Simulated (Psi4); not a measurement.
# NCO (nco radical): UB3LYP/6-31G(d) (Cartesian functions)

Aim: the vertical doublet–quartet gap of NCO (nco radical) at UB3LYP/6-31G* (Cartesian functions), from 2 runs. 

The results are computed with Psi4 1.11.

**Experimental background.**

From NIST CCCBDB, for the gas: dipole moment 0.64 D.

How close the calculation comes is told below.

## (1) The molecule

NCO: 3 atoms, total charge 0, spin state doublet. SMILES: `[N]=C=O`. The shape is that of a PBE0-D4/def2-TZVP optimisation.

Bond lengths: N1–C2 1.222 Å, C2–O3 1.171 Å. Angles: N1–C2–O3 180.0°.

## (2) A single-point energy at UB3LYP/6-31G(d) (Cartesian functions)

Input file cno_ase.py:

```python
import numpy as np
from ase.calculators.psi4 import Psi4
from ase import Atoms

mol = Atoms(['N', 'C', 'O'], positions=[
    [0.968200, 0.423100, 0.579200],
    [-0.013800, -0.006000, -0.008300],
    [-0.954400, -0.417100, -0.571000],
])
calc = Psi4(atoms=mol, method='b3lyp', basis='6-31G*', memory='1600MB', num_threads=1, charge=0, multiplicity=2, label='psi4-calc', reference='uks')
calc.psi4.set_options({'puream': False, 'e_convergence': 1e-09, 'd_convergence': 1e-08, 'scf_type': 'pk', 'dft_radial_points': 99, 'dft_spherical_points': 590, 'maxiter': 100})
mol.calc = calc

print(f'energy: {mol.get_potential_energy():.6f} eV')
```

Run with:

```sh
$ python cno_ase.py
```

psi4-calc.dat:

```text
[...]
  Running in c1 symmetry.
[...]
  Nuclear repulsion =   52.268880456139925
[...]
  Multiplicity = 2
[...]
  Nalpha       = 11
  Nbeta        = 10
[...]
    Number of basis functions: 45
[...]
   @UKS iter   1:  -167.91161554058590   -3.84498e-01   1.02116e-02 ADIIS/DIIS
[...]
   @UKS iter  12:  -168.00059870423678   -2.70006e-12   8.15386e-09 DIIS
[...]
   @S^2 Observed:                7.618676758E-01
[...]
    Orbital Energies [Eh]
    ---------------------
    Alpha Occupied:
       1A    -19.270017     2A    -14.412516     3A    -10.350003
       4A     -1.167484     5A     -0.966718     6A     -0.566136
       7A     -0.520525     8A     -0.497917     9A     -0.436090
      10A     -0.366739    11A     -0.329022
    Alpha Virtual:
      12A      0.021454    13A      0.043056    14A      0.114389
      15A      0.371811    16A      0.480011    17A      0.489615
      18A      0.594933    19A      0.607031    20A      0.710612
      21A      0.735143    22A      0.745476    23A      0.948633
      24A      0.965909    25A      1.001692    26A      1.259730
[...]
  @UKS Final Energy:  -168.00059870423678
   => Energetics <=
    Nuclear Repulsion Energy =             52.2688804561399252
    One-Electron Energy =                -331.2275067329392186
    Two-Electron Energy =                 127.7744876840637431
    DFT Exchange-Correlation Energy =     -16.8164601115012502
    Empirical Dispersion Energy =           0.0000000000000000
    VV10 Nonlocal Energy =                  0.0000000000000000
    Total Energy =                       -168.0005987042368076
[...]
 Multipole Moments:
 ------------------------------------------------------------------------------------
     Multipole            Electronic (a.u.)      Nuclear  (a.u.)        Total (a.u.)
 ------------------------------------------------------------------------------------
 L = 1.  Multiply by 2.5417464519 to convert [e a0] to [Debye]
 Dipole X            :         -0.2313190           -0.0073133           -0.2386322
 Dipole Y            :         -0.1010382           -0.0031960           -0.1042342
 Dipole Z            :         -0.1384050           -0.0043752           -0.1427802
 Magnitude           :                                                    0.2969786
[...]
```

The script printed:

```text
energy: -4571.529144 eV
```

It took 4.8 s on 1 thread of Intel Xeon 6975P-C (Granite Rapids), shared host; peak memory 0.43 GiB.

## (3) The quartet, same level

Input file run.py:

```python
import psi4

psi4.set_memory(1600000000)
psi4.set_num_threads(1)
psi4.core.set_output_file('cno.out', False)

geom = psi4.geometry("""
0 4
N      1.82963283     0.79954312     1.09452937
C     -0.02607822    -0.01133836    -0.01568473
O     -1.80355461    -0.78820477    -1.07903362
units bohr
symmetry c1
no_reorient
no_com
""")

psi4.set_options({
    'basis': '6-31G*',
    'reference': 'uks',
    'puream': False,
    'e_convergence': 1e-09,
    'd_convergence': 1e-08,
    'scf_type': 'pk',
    'dft_radial_points': 99,
    'dft_spherical_points': 590,
    'maxiter': 100,
})

energy_value, wavefunction = psi4.energy('b3lyp', molecule=geom, return_wfn=True)
psi4.oeprop(wavefunction, 'WIBERG_LOWDIN_INDICES', 'MAYER_INDICES', 'DIPOLE')
print('E =', round(energy_value, 9))
```

Run with:

```sh
$ python run.py
```

cno.out:

```text
[...]
  Running in c1 symmetry.
[...]
  Nuclear repulsion =   52.268880537421680
[...]
  Multiplicity = 4
[...]
  Nalpha       = 12
  Nbeta        = 9
[...]
    Number of basis functions: 45
[...]
   @UKS iter   1:  -167.70564220370503   -1.78525e-01   7.17697e-03 DIIS/ADIIS
[...]
   @UKS iter  12:  -167.75811013900096   -1.33582e-12   6.96493e-09 DIIS
[...]
   @S^2 Observed:                3.766859214E+00
[...]
    Orbital Energies [Eh]
    ---------------------
    Alpha Occupied:
       1A    -19.269106     2A    -14.443726     3A    -10.271469
       4A     -1.157959     5A     -1.000706     6A     -0.564950
       7A     -0.525078     8A     -0.513641     9A     -0.465609
      10A     -0.399789    11A     -0.387893    12A     -0.066153
    Alpha Virtual:
      13A      0.028546    14A      0.105681    15A      0.370939
      16A      0.484765    17A      0.495587    18A      0.592631
      19A      0.598169    20A      0.691220    21A      0.694732
      22A      0.756718    23A      0.949287    24A      0.951722
      25A      1.001827    26A      1.245649    27A      1.366588
[...]
  @UKS Final Energy:  -167.75811013900096
   => Energetics <=
    Nuclear Repulsion Energy =             52.2688805374216798
    One-Electron Energy =                -331.1126382835473123
    Two-Electron Energy =                 127.9524023866074316
    DFT Exchange-Correlation Energy =     -16.8667547794828003
    Empirical Dispersion Energy =           0.0000000000000000
    VV10 Nonlocal Energy =                  0.0000000000000000
    Total Energy =                       -167.7581101390009621
[...]
 Multipole Moments:
 ------------------------------------------------------------------------------------
     Multipole            Electronic (a.u.)      Nuclear  (a.u.)        Total (a.u.)
 ------------------------------------------------------------------------------------
 L = 1.  Multiply by 2.5417464519 to convert [e a0] to [Debye]
 Dipole X            :          1.7368462           -1.7774764           -0.0406301
 Dipole Y            :          0.7589844           -0.7768665           -0.0178820
 Dipole Z            :          1.0404089           -1.0646717           -0.0242629
 Magnitude           :                                                    0.0505892
[...]
```

Standard output:

```text
E = -167.758110139
```

Wall time 4.8 s (1 thread of Intel Xeon 6975P-C (Granite Rapids), shared host); peak memory 0.42 GiB.

## (4) Outcome

At UB3LYP/6-31G* (Cartesian functions):

| quantity | value |
| --- | --- |
| doublet: total energy | -168.00060 Eh |
| doublet: dipole moment | 0.75 D |
| doublet: HOMO energy (highest over α and β) | -8.54 eV |
| doublet: LUMO energy (lowest over α and β) | -5.95 eV |
| doublet: ⟨S²⟩ | 0.762 |
| quartet: total energy | -167.75811 Eh |
| quartet: dipole moment | 0.13 D |
| quartet: HOMO energy (highest over α and β) | -1.80 eV |
| quartet: ⟨S²⟩ | 3.767 |
| vertical energy of the quartet above the doublet | 6.598 eV |

At this shape the quartet lies 6.60 eV (637 kJ/mol) above the doublet. Experiment gives 0.64 D for the dipole moment (NIST CCCBDB), so the computed value is 0.11 D (18 %) too high.
